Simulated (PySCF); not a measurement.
# From one method to the next for Al2 (triplet), part 2 of 3

PySCF 2.14.0; each run moves one setting of the base script, with the edits that it forces. Earlier steps stand in the parts before.

## Step 3: Pbesol (ROKS)

Run 1 changes functional: none (Hartree–Fock) → pbesol; SCF type: ROHF → ROKS; step after the SCF: casci → analyze.

File input.py:

```python
from pyscf import gto, dft

mol = gto.M(
    atom='Al 0 0 0; Al 0 0 2.39',
    basis='def2-svpd',
    charge=0,
    spin=2,
    verbose=4,
)
mf = dft.ROKS(mol, xc='pbesol')
mf.kernel()
mf.analyze()
print('orbital energies (hartree):', mf.mo_energy[..., max(0, mol.nelec[1]-3):mol.nelec[0]+3].round(4))
```

On the command line:

```bash
$ python input.py
```

Log:

```text
[... 20 set-up lines left out, the same as in an earlier log ...]
******** <class 'pyscf.dft.roks.ROKS'> ********
method = ROKS
[... 13 set-up lines left out, the same as in an earlier log ...]
XC library pyscf.dft.libxc version 7.0.0
    S. Lehtola, C. Steigemann, M. J.T. Oliveira, and M. A.L. Marques.,  SoftwareX 7, 1–5 (2018)
XC functionals = pbesol
    J. P. Perdew, A. Ruzsinszky, G. I. Csonka, O. A. Vydrov, G. E. Scuseria, L. A. Constantin, X. Zhou, and K. Burke.,  Phys. Rev. Lett. 100, 136406 (2008)
    J. P. Perdew, A. Ruzsinszky, G. I. Csonka, O. A. Vydrov, G. E. Scuseria, L. A. Constantin, X. Zhou, and K. Burke.,  Phys. Rev. Lett. 100, 136406 (2008)
radial grids:
    Treutler-Ahlrichs [JCP 102, 346 (1995); DOI:10.1063/1.469408] (M4) radial grids
[... 1 set-up line left out, the same as in an earlier log ...]
becke partition: Becke, JCP 88, 2547 (1988); DOI:10.1063/1.454033
pruning grids: <function nwchem_prune>
grids dens level: 3
symmetrized grids: False
atomic radii adjust function: <function treutler_atomic_radii_adjust>
small_rho_cutoff = 0
[... 1 set-up line left out, the same as in an earlier log ...]
tot grids = 38360
init E= -483.426092554477
  HOMO = -0.138675262430402  LUMO = -0.12542120037771  gap/eV = 0.36066
cycle= 1 E= -483.370572390992  delta_E= 0.0555  |g|= 0.101  |ddm|= 1.11

WARN: HOMO -0.127455871536536 >= LUMO -0.133139943630661

cycle= 2 E= -483.371252684219  delta_E= -0.00068  |g|= 0.0738  |ddm|= 0.652
  HOMO = -0.137910775649675  LUMO = -0.136692578491119  gap/eV = 0.03315
cycle= 3 E= -483.375111781152  delta_E= -0.00386  |g|= 0.0225  |ddm|= 0.245

WARN: HOMO -0.133501480126222 >= LUMO -0.133193614421182

cycle= 4 E= -483.375476582693  delta_E= -0.000365  |g|= 0.000437  |ddm|= 0.0492

WARN: HOMO -0.133463543242338 >= LUMO -0.1332958241102

cycle= 5 E= -483.375476748706  delta_E= -1.66e-07  |g|= 3.25e-05  |ddm|= 0.00302

WARN: HOMO -0.133453729650028 >= LUMO -0.133275624471485

cycle= 6 E= -483.37547674982  delta_E= -1.11e-09  |g|= 2.91e-06  |ddm|= 0.000285

WARN: HOMO -0.133454572271026 >= LUMO -0.133276853499788

cycle= 7 E= -483.375476749823  delta_E= -3.52e-12  |g|= 2.37e-07  |ddm|= 1.56e-05

WARN: HOMO -0.133454436791061 >= LUMO -0.133276734450441

Extra cycle  E= -483.375476748801  delta_E= 1.02e-09  |g|= 1.16e-05  |ddm|= 0.000246
converged SCF energy = -483.375476748801
**** SCF Summaries ****
Total Energy =                        -483.375476748801191
Nuclear Repulsion Energy =              37.418806964635984
One-electron Energy =                 -747.729301181666528
Two-electron Energy =                  226.935017468229432
Two-electron Coulomb Energy =          262.836520258774840
DFT Exchange-Correlation Energy =      -35.901502790545408
HOMO-LUMO gap [eV] =                     0.004835526987266
**** MO energy ****
                Roothaan           | alpha              | beta
MO #1   energy= -55.2624465142408  | -55.2633658518584  | -55.2615271766238  occ= 2
MO #2   energy= -55.2622954610599  | -55.2632146408865  | -55.2613762812338  occ= 2
MO #3   energy= -3.93655498688243  | -3.93766934291137  | -3.93544063085348  occ= 2
MO #4   energy= -3.93641756235262  | -3.93753103259694  | -3.9353040921083   occ= 2
MO #5   energy= -2.55242601238999  | -2.55315293438216  | -2.5516990903978   occ= 2
MO #6   energy= -2.55077669850519  | -2.55149732234649  | -2.5500560746639   occ= 2
MO #7   energy= -2.54912451070517  | -2.55091755137315  | -2.54733147005927  occ= 2
MO #8   energy= -2.54912451070514  | -2.5509175513731   | -2.54733147005922  occ= 2
MO #9   energy= -2.54904303404402  | -2.55083618729494  | -2.54724988079311  occ= 2
MO #10  energy= -2.54904303404384  | -2.5508361872947   | -2.54724988079299  occ= 2
MO #11  energy= -0.349172158646808 | -0.365545929232125 | -0.332798388061466 occ= 2
MO #12  energy= -0.232543056587509 | -0.243696296033578 | -0.221389817141446 occ= 2
MO #13  energy= -0.133454436805875 | -0.153791308280382 | -0.113117565799314 occ= 1
MO #14  energy= -0.133454436791061 | -0.153791309370072 | -0.11311756469956  occ= 1
MO #15  energy= -0.133276734450441 | -0.140482160529637 | -0.126071308390814 occ= 0
MO #16  energy= -0.0499410776011533 | -0.0640126521012969 | -0.0358695031010116 occ= 0
MO #17  energy= -0.0499410776010714 | -0.0640126521013449 | -0.0358695031007989 occ= 0
MO #18  energy= 0.0107368451730095 | -3.13180410107526e-07 | 0.0214740035264202 occ= 0
MO #19  energy= 0.0174209632842024 | 0.0118513800208329 | 0.022990546547568  occ= 0
MO #20  energy= 0.048293963689965  | 0.0329480697333644 | 0.063639857646567  occ= 0
MO #21  energy= 0.0482939726344475 | 0.0329481336334057 | 0.0636398116354895 occ= 0
MO #22  energy= 0.0615811076070668 | 0.0566519922398332 | 0.0665102229742999 occ= 0
MO #23  energy= 0.068893481411577  | 0.0610188771902232 | 0.0767680856329203 occ= 0
MO #24  energy= 0.0783376834359341 | 0.0693603207359438 | 0.0873150467410649 occ= 0
MO #25  energy= 0.0783376834359502 | 0.0693603207358673 | 0.0873150467411739 occ= 0
MO #26  energy= 0.112846839591963  | 0.102143156525009  | 0.123550522658922  occ= 0
MO #27  energy= 0.112846881548365  | 0.10214312956377   | 0.123550633532927  occ= 0
MO #28  energy= 0.115589307233293  | 0.108038441690707  | 0.123140172775882  occ= 0
MO #29  energy= 0.115589307233329  | 0.108038441690658  | 0.123140172775996  occ= 0
MO #30  energy= 0.163751056381231  | 0.156366815197862  | 0.171135297564588  occ= 0
MO #31  energy= 0.223205671555466  | 0.210924894392844  | 0.235486448718106  occ= 0
MO #32  energy= 0.266769228722721  | 0.25787972977005   | 0.275658727675419  occ= 0
MO #33  energy= 0.271066594249973  | 0.2547185769138    | 0.287414611364107  occ= 0
MO #34  energy= 0.271066594250092  | 0.254718576913765  | 0.287414611364381  occ= 0
MO #35  energy= 0.318686757665227  | 0.310466545748953  | 0.326906969581515  occ= 0
MO #36  energy= 0.384698685452186  | 0.37450756612818   | 0.394889804902676  occ= 0
MO #37  energy= 0.384698685452248  | 0.374507566128098  | 0.394889804902882  occ= 0
MO #38  energy= 0.430221419621131  | 0.41739251361762   | 0.443050325624647  occ= 0
MO #39  energy= 0.430221419621217  | 0.417392513617583  | 0.443050325624846  occ= 0
MO #40  energy= 0.445470978640507  | 0.427122363807943  | 0.46381959347307   occ= 0
MO #41  energy= 0.44547201254151   | 0.427123870384706  | 0.463820154698315  occ= 0
MO #42  energy= 0.491687816806394  | 0.473371243190224  | 0.51000439042255   occ= 0
MO #43  energy= 0.491688866359058  | 0.473372757019015  | 0.510004975699098  occ= 0
MO #44  energy= 0.513384631825677  | 0.501188494708588  | 0.525580768942767  occ= 0
MO #45  energy= 0.517466369371364  | 0.510067223007285  | 0.524865515735502  occ= 0
MO #46  energy= 0.576229009814895  | 0.561902247324112  | 0.590555772305676  occ= 0
MO #47  energy= 0.576229009814999  | 0.56190224732405   | 0.590555772305948  occ= 0
MO #48  energy= 0.848604314796405  | 0.839102711572684  | 0.858105918020118  occ= 0
 ** Mulliken pop on meta-lowdin orthogonal AOs  **
 ** Mulliken pop  **
pop of  0 Al 1s           1.99999
pop of  0 Al 2s           1.99966
pop of  0 Al 3s           1.56137
pop of  0 Al 4s           0.00228
pop of  0 Al 5s           0.00004
pop of  0 Al 2px          1.99972
pop of  0 Al 2py          1.99972
pop of  0 Al 2pz          1.99963
pop of  0 Al 3px          0.49554
pop of  0 Al 3py          0.49554
pop of  0 Al 3pz          0.42915
pop of  0 Al 4px          0.00016
pop of  0 Al 4py          0.00016
pop of  0 Al 4pz          0.00295
pop of  0 Al 3dxy         0.00000
pop of  0 Al 3dyz         0.00442
pop of  0 Al 3dz^2        0.00472
pop of  0 Al 3dxz         0.00442
pop of  0 Al 3dx2-y2      0.00000
pop of  0 Al 4dxy         0.00000
pop of  0 Al 4dyz         0.00016
pop of  0 Al 4dz^2        0.00021
pop of  0 Al 4dxz         0.00016
pop of  0 Al 4dx2-y2      0.00000
pop of  1 Al 1s           1.99999
pop of  1 Al 2s           1.99966
pop of  1 Al 3s           1.56137
pop of  1 Al 4s           0.00228
pop of  1 Al 5s           0.00004
pop of  1 Al 2px          1.99972
pop of  1 Al 2py          1.99972
pop of  1 Al 2pz          1.99963
pop of  1 Al 3px          0.49554
pop of  1 Al 3py          0.49554
pop of  1 Al 3pz          0.42915
pop of  1 Al 4px          0.00016
pop of  1 Al 4py          0.00016
pop of  1 Al 4pz          0.00295
pop of  1 Al 3dxy         0.00000
pop of  1 Al 3dyz         0.00442
pop of  1 Al 3dz^2        0.00472
pop of  1 Al 3dxz         0.00442
pop of  1 Al 3dx2-y2      0.00000
pop of  1 Al 4dxy         0.00000
pop of  1 Al 4dyz         0.00016
pop of  1 Al 4dz^2        0.00021
pop of  1 Al 4dxz         0.00016
pop of  1 Al 4dx2-y2      0.00000
 ** Mulliken atomic charges  **
charge of    0Al =     -0.00000
charge of    1Al =      0.00000
Dipole moment(X, Y, Z, Debye): -0.00047,  0.00037,  0.00000
orbital energies (hartree): [-2.549  -0.3492 -0.2325 -0.1335 -0.1335 -0.1333 -0.0499 -0.0499]
```

Wall time 3.6 s (1 thread, shared host).

Result: E(SCF) = -483.375477 Eh, 7 cycles, μ = 0.00 D.

## Step 4: CCSD(T)

Run 2 changes step after the SCF: casci → ccsd(t); frozen orbitals: none → 10.

File input.py:

```python
from pyscf import gto, scf, cc

mol = gto.M(
    atom='Al 0 0 0; Al 0 0 2.39',
    basis='def2-svpd',
    charge=0,
    spin=2,
    verbose=4,
)
mf = scf.ROHF(mol)
mf.kernel()
mycc = cc.CCSD(mf, frozen=10)
mycc.kernel()
mycc.ccsd_t()
mf.dip_moment()
print('orbital energies (hartree):', mf.mo_energy[..., max(0, mol.nelec[1]-3):mol.nelec[0]+3].round(4))
```

On the command line:

```bash
$ python input.py
```

Log:

```text
[... 36 set-up lines left out, the same as in an earlier log ...]
init E= -483.59409438412
  HOMO = -0.0520797642751248  LUMO = -0.0289765413984286  gap/eV = 0.62867
cycle= 1 E= -483.582576172584  delta_E= 0.0115  |g|= 0.0701  |ddm|= 1.02
  HOMO = -0.117022095142318  LUMO = -0.0275947878075204  gap/eV = 2.43344
cycle= 2 E= -483.58911774198  delta_E= -0.00654  |g|= 0.0244  |ddm|= 0.262
  HOMO = -0.102694393219951  LUMO = -0.0179369582802735  gap/eV = 2.30637
cycle= 3 E= -483.589569733112  delta_E= -0.000452  |g|= 0.00649  |ddm|= 0.0784
  HOMO = -0.103539810714697  LUMO = -0.0181858774237531  gap/eV = 2.32260
cycle= 4 E= -483.589649963567  delta_E= -8.02e-05  |g|= 0.00134  |ddm|= 0.0365
  HOMO = -0.103646463266032  LUMO = -0.0184703940351902  gap/eV = 2.31776
cycle= 5 E= -483.589652933029  delta_E= -2.97e-06  |g|= 8.69e-05  |ddm|= 0.00857
  HOMO = -0.103697147228218  LUMO = -0.0184911429152845  gap/eV = 2.31857
cycle= 6 E= -483.589652939475  delta_E= -6.45e-09  |g|= 1.68e-05  |ddm|= 0.000605
  HOMO = -0.103693891086023  LUMO = -0.0184896918250661  gap/eV = 2.31852
cycle= 7 E= -483.589652939849  delta_E= -3.74e-10  |g|= 1.09e-06  |ddm|= 0.000147
  HOMO = -0.103694039948466  LUMO = -0.0184898866400649  gap/eV = 2.31852
Extra cycle  E= -483.58965293985  delta_E= -1.36e-12  |g|= 3e-07  |ddm|= 1.06e-05
converged SCF energy = -483.58965293985

WARN: RCCSD method does not support ROHF method. ROHF object is converted to UHF object and UCCSD method is called.

******** <class 'pyscf.cc.uccsd.UCCSD'> ********
CC2 = 0
CCSD nocc = (np.int64(4), np.int64(2)), nmo = (38, 38)
frozen orbitals 10
max_cycle = 50
direct = 0
conv_tol = 1e-07
conv_tol_normt = 1e-06
diis_space = 6
diis_start_cycle = 0
diis_start_energy_diff = 1e+09
Init t2, MP2 energy = -0.0947555758451512
Init E_corr(UCCSD) = -0.0967732264366791
cycle = 1  E_corr(UCCSD) = -0.113230388912235  dE = -0.0164571625  norm(t1,t2) = 0.0842836
cycle = 2  E_corr(UCCSD) = -0.118206815210552  dE = -0.0049764263  norm(t1,t2) = 0.0341677
cycle = 3  E_corr(UCCSD) = -0.121096720808752  dE = -0.0028899056  norm(t1,t2) = 0.0179855
cycle = 4  E_corr(UCCSD) = -0.121397778785109  dE = -0.000301057976  norm(t1,t2) = 0.00546783
cycle = 5  E_corr(UCCSD) = -0.121301117294276  dE = 9.66614908e-05  norm(t1,t2) = 0.00283657
cycle = 6  E_corr(UCCSD) = -0.121327357122857  dE = -2.62398286e-05  norm(t1,t2) = 0.00091398
cycle = 7  E_corr(UCCSD) = -0.121318515239951  dE = 8.84188291e-06  norm(t1,t2) = 0.000287501
cycle = 8  E_corr(UCCSD) = -0.121321940868658  dE = -3.42562871e-06  norm(t1,t2) = 0.000133305
cycle = 9  E_corr(UCCSD) = -0.121323234694885  dE = -1.29382623e-06  norm(t1,t2) = 6.27451e-05
cycle = 10  E_corr(UCCSD) = -0.121323257376926  dE = -2.26820414e-08  norm(t1,t2) = 2.66914e-05
cycle = 11  E_corr(UCCSD) = -0.121322764401327  dE = 4.92975599e-07  norm(t1,t2) = 9.72203e-06
cycle = 12  E_corr(UCCSD) = -0.121322620773344  dE = 1.43627983e-07  norm(t1,t2) = 2.14831e-06
cycle = 13  E_corr(UCCSD) = -0.121322636190227  dE = -1.54168832e-08  norm(t1,t2) = 1.02504e-06
cycle = 14  E_corr(UCCSD) = -0.1213226601563  dE = -2.39660724e-08  norm(t1,t2) = 4.94209e-07
UCCSD converged
E(UCCSD) = -483.7109756000066  E_corr = -0.1213226601562998
UCCSD(T) correction = -0.00817195821343751
Dipole moment(X, Y, Z, Debye):  0.00000, -0.00000, -0.00000
orbital energies (hartree): [-3.2204 -0.5009 -0.3132 -0.1037 -0.1037 -0.0185  0.0634  0.0634]
```

Run time: 3.6 s. Hardware: 1 thread, shared host.

Result: E(SCF) = -483.589653 Eh (no change), 7 cycles, E(CCSD) − E(SCF) = -0.12132 Eh, (T) = -0.00817 Eh, μ = 0.00 D (of the SCF density).

## Step 5: Stability test (UHF)

Run 3 changes step after the SCF: casci → stability; SCF type: ROHF → UHF.

File input.py:

```python
from pyscf import gto, scf

mol = gto.M(
    atom='Al 0 0 0; Al 0 0 2.39',
    basis='def2-svpd',
    charge=0,
    spin=2,
    verbose=4,
)
mf = scf.UHF(mol)
mf.kernel()
mf.stability(internal=True, external=True)
mf.dip_moment()
print('orbital energies (hartree):', [e[max(0, n-3):n+3].round(4) for e, n in zip(mf.mo_energy, mol.nelec)])
```

On the command line:

```bash
$ python input.py
```

Log:

```text
[... 20 set-up lines left out, the same as in an earlier log ...]
******** <class 'pyscf.scf.uhf.UHF'> ********
method = UHF
[... 12 set-up lines left out, the same as in an earlier log ...]
number electrons alpha = 14  beta = 12
[... 1 set-up line left out, the same as in an earlier log ...]
init E= -483.59409438412
[... the frontier-level lines of each cycle are left out ...]

cycle= 1 E= -483.582576172583  delta_E= 0.0115  |g|= 0.0712  |ddm|= 1.02
cycle= 2 E= -483.591463280211  delta_E= -0.00889  |g|= 0.0258  |ddm|= 0.407
cycle= 3 E= -483.593111660741  delta_E= -0.00165  |g|= 0.012  |ddm|= 0.193
cycle= 4 E= -483.59364500382  delta_E= -0.000533  |g|= 0.00532  |ddm|= 0.133
cycle= 5 E= -483.593789879319  delta_E= -0.000145  |g|= 0.00295  |ddm|= 0.0643
cycle= 6 E= -483.593853553481  delta_E= -6.37e-05  |g|= 0.00102  |ddm|= 0.0428
cycle= 7 E= -483.593860432935  delta_E= -6.88e-06  |g|= 0.000237  |ddm|= 0.0112
cycle= 8 E= -483.593860687965  delta_E= -2.55e-07  |g|= 3.87e-05  |ddm|= 0.00194
cycle= 9 E= -483.593860692548  delta_E= -4.58e-09  |g|= 5.46e-06  |ddm|= 0.000507
cycle= 10 E= -483.593860692629  delta_E= -8.13e-11  |g|= 9.59e-07  |ddm|= 5.01e-05
Extra cycle  E= -483.593860692631  delta_E= -2.16e-12  |g|= 4.21e-07  |ddm|= 1.02e-05
converged SCF energy = -483.593860692631  <S^2> = 2.0337971  2S+1 = 3.0224474
uhf_internal: lowest eigs of H = [-0.05683499 -0.02044762 -0.02043686]
<class 'pyscf.scf.uhf.UHF'> wavefunction has an internal instability
uhf_real2complex: lowest eigs of H = [0.00940366 0.00940402 0.05570899]
<class 'pyscf.scf.uhf.UHF'> wavefunction is stable in the real -> complex stability analysis
uhf_external: lowest eigs of H = [-3.03188640e-02 -1.99349373e-02  4.49502537e-05]
<class 'pyscf.scf.uhf.UHF'> wavefunction has an UHF/UKS -> GHF/GKS instability
Dipole moment(X, Y, Z, Debye): -0.00000,  0.00000,  0.00000
orbital energies (hartree): [array([-0.3284, -0.2457, -0.2457, -0.0202,  0.0413,  0.0413]), array([-3.2161, -0.4502, -0.3013, -0.0151,  0.0289,  0.0289])]
```

It took 2.5 s on 1 thread, shared host.

Outcome: E(SCF) = -483.593861 Eh (-0.1145 eV from the base), 10 cycles, ⟨S²⟩ = 2.034, μ = 0.00 D, internal unstable; real -> complex stable; UHF/UKS -> GHF/GKS unstable.

A lower solution of the same kind exists, so this energy is an upper bound.

(Part 2 of 3 ends here.)
